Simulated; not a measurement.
**CH₂Al+ (quintet): one geometry, many settings**

Aim: run CH₂Al+ (quintet) at one geometry under a spread of methods and options, and see what each costs and gives.

Computed with an electronic-structure code, Gaussian basis. Level: the settings change from run to run.

30 further runs of the same task are left out: 2 for a known fault of the program, 13 that didn't finish, 15 set aside as unsound or not needed.

**1. What is computed**

The geometry is a PBE0/def2-TZVP stationary point (not a proven minimum) of the parent state, kept for this charge and spin.

4 atoms, charge 1, spin multiplicity 5.

Atoms are counted from 1 here; the program's logs count them from 0.

Bond lengths: Al1–C2 1.925 Å, Al1–H3 1.580 Å, Al1–H4 1.580 Å. Angles: C2–Al1–H3 117.7°, C2–Al1–H4 117.7°, H3–Al1–H4 124.6°.

**2. CASSCF(6,7)/STO-3G**

The input, in.yaml:

```yaml
crystal:
  periodic: [false, false, false]
  atoms:
    - {symbol: Al, position_ang: [0.000000, 0.000000, 0.527635]}
    - {symbol: C, position_ang: [0.000000, 0.000000, -1.397228]}
    - {symbol: H, position_ang: [0.000000, 1.398998, 1.262610]}
    - {symbol: H, position_ang: [0.000000, -1.398998, 1.262610]}
basis:
  gaussian: {orbitals: STO-3G}
total_charge: 1
magnetization: {spin_polarized: false, initial_magnetization: 4}
correlation: {active_space: {window: {electrons: 6, orbitals: 7}}}
scf: {lower_state_search: full}
output: {forces: true}
```

Run with:

```sh
$ dft run in.yaml --threads 1 --pin off --events-out ev --progress --plain --max-ram 2393MiB
```

Standard output:

```text
Functional definition: HF
  name "HF"
  cite "Fock, Z. Phys. 61, 126 (1930) doi:10.1007/BF01340294"
  parent pbe
  exchange = exact_x
  correlation = 0
181 factors; integrals over basis functions are off by at most 2.7e-5 eV
mean field evaluation 1: about -7537.0534 eV, gradient 1.4e1 eV
mean field evaluation 2: about -7537.0605 eV, gradient 1.4e1 eV
mean field evaluation 4: about -7539.4633 eV, gradient 3.7e0 eV
mean field evaluation 8: about -7539.9292 eV, gradient 8.1e-2 eV
mean field evaluation 16: about -7539.9282 eV, gradient 3.9e-5 eV
mean field evaluation 32: about -7539.8811 eV, gradient 2.3e0 eV
mean field evaluation 64: about -7492.1743 eV, gradient 3.4e1 eV
mean field evaluation 96: about -7539.9282 eV, gradient 3.9e-2 eV
mean field evaluation 128: about -7539.9282 eV, gradient 8.4e-6 eV
mean field evaluation 160: about -7539.9239 eV, gradient 3.1e-4 eV
mean field -7540.12108683 eV, -277.0943390632 hartree, gradient 2.7e-6 eV, S^2 6.000000; 9 other end points of the search recorded, 0 dependent functions left out
reference -7540.12108683 eV, -277.0943390632 hartree; 12, 8 occupied and 4, 8 virtual orbitals, 181 factors
state -7541.17936428 eV, -277.1332300422 hartree
the calculation of the forces begins
Total energy: -7541.17936428 eV, -277.1332300422 hartree
Atom 0 at     0.000000     0.000000     0.527635 Å, force     0.000000     0.000000    -4.882354 eV/Å
Atom 1 at     0.000000     0.000000    -1.397228 Å, force    -0.000000    -0.000000     2.302966 eV/Å
Atom 2 at     0.000000     1.398998     1.262610 Å, force    -0.000000     0.365834     1.289694 eV/Å
Atom 3 at     0.000000    -1.398998     1.262610 Å, force    -0.000000    -0.365834     1.289694 eV/Å
Dipole moment:     0.000000    -0.000000     0.821999 e Å
```

Run time: 2.8 s. Hardware: 1 thread of Intel Xeon at 2.50GHz, shared host.

From the report: 147 determinants; active occupations 1.93, 1.00, 1.00, 1.00, 1.00, 0.06, 0.01.

**3. MRCISD+Q(relaxed)(6,6)/STO-3G**

Changes to in.yaml since step 2:

```diff
@@ -11,4 +11,2 @@
 magnetization: {spin_polarized: false, initial_magnetization: 4}
-correlation: {active_space: {window: {electrons: 6, orbitals: 7}}}
-scf: {lower_state_search: full}
-output: {forces: true}
+correlation: {method: fic_mrcisd_q_relaxed, electrons: all, active_space: {window: {electrons: 6, orbitals: 6}}}
```

Launched as before.

Standard output, shortened:

```text
Functional definition: HF
  name "HF"
  cite "Fock, Z. Phys. 61, 126 (1930) doi:10.1007/BF01340294"
  parent pbe
[...]
181 factors; integrals over basis functions are off by at most 2.7e-5 eV
[...]
mean field -7540.12108683 eV, -277.0943390632 hartree, gradient 2.7e-6 eV, S^2 6.000000; 4 other end points of the search recorded, 0 dependent functions left out
reference -7539.92819789 eV, -277.0872505254 hartree; 12, 8 occupied and 4, 8 virtual orbitals, 181 factors
state -7540.99313413 eV, -277.1263862107 hartree
contracted CI cycle   1: correlation 0.00000000 eV, 0.0000000000 hartree, residual 8.52e0 eV
contracted CI cycle   2: correlation -1.08238590 eV, -0.0397769481 hartree, residual 2.62e0 eV
contracted CI cycle   3: correlation -1.18721567 eV, -0.0436293710 hartree, residual 6.66e-1 eV
contracted CI cycle   4: correlation -1.19819029 eV, -0.0440326810 hartree, residual 3.43e-1 eV
[...]
contracted CI cycle  13: correlation -1.45191415 eV, -0.0533568607 hartree, residual 9.62e-4 eV
contracted CI cycle  14: correlation -1.45191417 eV, -0.0533568618 hartree, residual 6.16e-4 eV
contracted CI cycle  15: correlation -1.45191419 eV, -0.0533568624 hartree, residual 4.51e-4 eV
contracted CI cycle  16: correlation -1.45191420 eV, -0.0533568626 hartree, residual 2.47e-4 eV
contracted CI cycle  17: correlation -1.45191420 eV, -0.0533568627 hartree, residual 9.72e-5 eV
state -7540.60813356 eV, -277.1122377006 hartree; corrected -7542.27891397 eV, -277.1736377483 hartree
state -7540.60813356 eV, -277.1122377006 hartree; corrected -7542.27891397 eV, -277.1736377483 hartree
the orbitals are reached from a further start. From the first start the search ends at -7540.99306522 eV, -277.1263836780 hartree
WARN: the results are in doubt because another end's mean lies 0.385 eV lower, and its corrected mean 0.031 eV higher
Total energy: -7542.27891397 eV, -277.1736377483 hartree
In doubt: another end's mean lies 0.385 eV lower, and its corrected mean 0.031 eV higher
```

Run time: 6.5 s. Hardware: 1 thread of Intel Xeon at 2.50GHz, shared host.

From the report: 26 determinants; active occupations 1.97, 1.01, 1.00, 1.00, 0.99, 0.03. Mind the lines of doubt at the end of the log.

**4. BCCD(T) on ROHF/6-31++G****

Changes to in.yaml since step 3:

```diff
@@ -8,5 +8,7 @@
 basis:
-  gaussian: {orbitals: STO-3G}
+  gaussian: {orbitals: "6-31++G**"}
 total_charge: 1
 magnetization: {spin_polarized: false, initial_magnetization: 4}
-correlation: {method: fic_mrcisd_q_relaxed, electrons: all, active_space: {window: {electrons: 6, orbitals: 6}}}
+correlation: {method: bccd_t, electrons: outside_noble_gas, diis_vectors: 12}
+scf: {lower_state_search: off}
+output: {forces: true}
```

Same command.

Standard output, shortened:

```text
Functional definition: HF
  name "HF"
  cite "Fock, Z. Phys. 61, 126 (1930) doi:10.1007/BF01340294"
  parent pbe
[...]
462 factors; integrals over basis functions are off by at most 1.1e-3 eV
[...]
mean field -7629.71208997 eV, -280.3867477020 hartree, gradient 3.4e-6 eV, S^2 6.000000; 1 other end points of the search recorded, 0 dependent functions left out
6 core orbitals not correlated: weight in the atoms' cores, before any rotation towards them, 1.000 or more for the frozen orbitals, at most 0.000 for the correlated occupied ones
reference -7629.71208997 eV, -280.3867477020 hartree; 6, 2 occupied and 42, 46 virtual orbitals, 462 factors
second order -2.77631482 eV of doubles, -0.07273297 eV of singles
cycle   1  -3.39379631 eV  change   -5.4e-1 eV  update   7.8e-2
[...]
cycle  17  -3.84885832 eV  change   -1.3e-6 eV  update   8.8e-7
perturbative correction -0.10736899 eV, -0.0039457376 hartree
[...]
WARN: the results are in doubt because the forces break the atoms' symmetry
Total energy: -7633.66831728 eV, -280.5321363739 hartree
Atom 0 at     0.000000     0.000000     0.527635 Å, force     0.000000     0.034966    -3.358102 eV/Å
Atom 1 at     0.000000     0.000000    -1.397228 Å, force    -0.000000    -0.005351     0.701886 eV/Å
Atom 2 at     0.000000     1.398998     1.262610 Å, force     0.000000     0.933915     1.324010 eV/Å
Atom 3 at     0.000000    -1.398998     1.262610 Å, force    -0.000000    -0.963530     1.332206 eV/Å
Dipole moment:     0.000000    -0.004343     0.838554 e Å
In doubt: the forces break the atoms' symmetry
Checks for a lower state left out: starts, cluster_reference, orbital_swaps, neighbouring_geometries, increment
```

It took 14 s on 1 thread of Intel Xeon at 2.50GHz, shared host; peak memory 0.26 GiB.

From the report: correlation -3.9562 eV; largest double amplitude 0.10. The program marks this result as in doubt; its last lines say why.

**5. CCSDTQ on ROHF/STO-3G**

Changes to in.yaml since step 4:

```diff
@@ -8,7 +8,6 @@
 basis:
-  gaussian: {orbitals: "6-31++G**"}
+  gaussian: {orbitals: STO-3G}
 total_charge: 1
 magnetization: {spin_polarized: false, initial_magnetization: 4}
-correlation: {method: bccd_t, electrons: outside_noble_gas, diis_vectors: 12}
-scf: {lower_state_search: off}
+correlation: {method: ccsdtq, electrons: outside_noble_gas}
 output: {forces: true}
```

Same command.

Standard output, shortened:

```text
Functional definition: HF
  name "HF"
  cite "Fock, Z. Phys. 61, 126 (1930) doi:10.1007/BF01340294"
  parent pbe
[...]
266 factors; integrals over basis functions are off by at most 2.4e-8 eV
[...]
mean field -7540.12116505 eV, -277.0943419379 hartree, gradient 1.8e-6 eV, S^2 6.000000; 6 other end points of the search recorded, 0 dependent functions left out
determinant -7540.12116505 eV, -277.0943419379 hartree, with singles and doubles -7541.92480591 eV, -277.1606245170 hartree
determinant -7539.92827597 eV, -277.0872533951 hartree, with singles and doubles -7541.97242227 eV, -277.1623743859 hartree
determinant -7539.15065887 eV, -277.0586764937 hartree, with singles and doubles -7541.01099210 eV, -277.1270424789 hartree
determinant -7539.11311156 eV, -277.0572966552 hartree, with singles and doubles -7541.03051259 eV, -277.1277598437 hartree
[...]
6 core orbitals not correlated: weight in the atoms' cores, before any rotation towards them, 0.999 or more for the frozen orbitals, at most 0.001 for the correlated occupied ones
reference -7539.92827597 eV, -277.0872533951 hartree; 6, 2 occupied and 4, 8 virtual orbitals, 266 factors
second order -1.10706285 eV of doubles, -0.21354605 eV of singles
cycle   1  -1.69876650 eV  change   -4.4e-1 eV  update   7.4e-2
[...]
cycle  16  -2.11020192 eV  change   -5.4e-9 eV  update   7.5e-7
WARN: these amplitudes may be one of several solutions (largest doubles amplitude 0.14, level shift 1.16 eV)
[...]
Total energy: -7542.03847789 eV, -277.1648018852 hartree
Atom 0 at     0.000000     0.000000     0.527635 Å, force     0.000000    -0.000000    -4.466927 eV/Å
Atom 1 at     0.000000     0.000000    -1.397228 Å, force     0.000000     0.000000     1.805567 eV/Å
Atom 2 at     0.000000     1.398998     1.262610 Å, force     0.000000     0.406543     1.330680 eV/Å
Atom 3 at     0.000000    -1.398998     1.262610 Å, force    -0.000000    -0.406543     1.330680 eV/Å
Dipole moment:    -0.000000     0.000000     0.724473 e Å
```

It took 81 s on 1 thread of Intel Xeon at 2.50GHz, shared host; peak memory 0.27 GiB.

From the report: correlation -2.1102 eV; T1 0.035; largest double amplitude 0.14. The report flags that the cluster equations may have other roots.

**6. The runs in one table**

 † marks a result that the program doubts.

```csv
level,correlated,functions,energy (eV),time
"CASSCF(6,7)/STO-3G",,16,-7541.1794,2.8 s
"MRCISD+Q(relaxed)(6,6)/STO-3G †",all,16,-7542.2789,6.5 s
BCCD(T) on ROHF/6-31++G** †,outside noble gas,54,-7633.6683,14 s
CCSDTQ on ROHF/STO-3G †,outside noble gas,16,-7542.0385,81 s
```

**7. What came out**

| quantity | value |
| --- | --- |
| runs | 4 |
| quickest | CASSCF(6,7)/STO-3G, 2.8 s |
| slowest | CCSDTQ on ROHF/STO-3G †, 81 s |

Total energies in different bases, with other cores or another treatment of relativity can't be set against each other. CCSDTQ on ROHF/STO-3G † took 30 times as long as CASSCF(6,7)/STO-3G; the jobs differ in more than the method.
